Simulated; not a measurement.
In DFT-LDA with PAW potentials, BiClO in the tetragonal phase (P4/nmm; Bi on 2c, Cl on 2c, O on 2a) relaxes to a = 3.851 Å, c = 7.168 Å. O has 4 nearest neighbours from 2.30 Å (tetrahedral). Against the elements it lies at -1.35 eV/atom, with no fitted shifts.

It is gapped at this level: 2.54 eV (indirect). The valence maximum lies on the Z–R line, 81 % of the way from Z and the conduction minimum at Z. The electron mass is 0.30, 0.30, 0.49 mₑ (principal values).

An equation-of-state fit gives a bulk modulus of 551 kbar. The relaxed-ion elastic constants in GPa are C11 = 150, C12 = 79.9, C13 = 45.1, C33 = 68.1, C44 = 29.9, C66 = 68.2. The elastic constants imply a Debye temperature near 267 K. Perturbation theory gives ε∞ = 6.84 (xx = yy), 5.56 (zz). Letting the ions move raises it to ε0 = 44.4 (xx = yy), 14.1 (zz). Born charges are Bi +4.85, Cl -1.89, O -2.95 e. The phonon dispersion is stable (no imaginary branch). Without the LO–TO term the highest mode at Γ lies at 476 cm⁻¹.

Measured, for comparison: gap (eV) 3.32 [optical gap; temperature not stated; as given in Zhao Ran, Xinjiang Wang, Yuwei Li et al., npj Computational Materials (2018), arXiv:1808.07618] against 2.54 (no spin–orbit coupling); ΔH_f (eV/atom) -1.27 [room temperature; 298 K; as given in CRC Handbook of Chemistry and Physics, Standard Thermodynamic Properties of Chemical Substances] against -1.35. The calculation is for a static lattice.

The workflow started from a Materials Project entry (that database holds measured and hypothetical structures alike); the Crystallography Open Database files this formula in space group No. 129, but the cells were not matched. Whether it is the stable phase at ambient conditions was not checked. Symmetry was held in the LDA relaxation. A crystal of weakly bound layers computed without a dispersion correction: the cell and the soft elastic constants depend strongly on that. The references are the lowest solids computed at this level, not always the standard phases (solids in place of the gases). Scalar-relativistic: spin–orbit coupling is off unless named, which matters more the heavier the elements.

Potentials: the later of the program's two PAW sets.
